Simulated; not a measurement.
**Question.** YN (rock salt, Fm-3m) is relaxed with plane-wave PAW r²SCAN. What lattice parameters of the conventional cell result?

**Answer.** a = 4.896 Å.

**Question.** Is it a metal or does it have a gap at this level?

**Answer.** A gap of 0.58 eV, indirect.

Measured, for comparison: a (Å) 4.877 [temperature not stated; as given in G. Soto, M.G. Moreno-Armenta, A. Reyes-Serrato, Computational Materials Science (2007), arXiv:cond-mat/0703568] against 4.896. The calculation is for a static lattice.

Symmetry was held in the r²SCAN relaxation. No spin polarisation was allowed. Spin–orbit coupling is left out wherever it is not named.

Potentials: the earlier of the program's two PAW sets. The files were generated under PBE; for other functionals the program regenerates the frozen cores, and for LDA and PBEsol the local potential too.
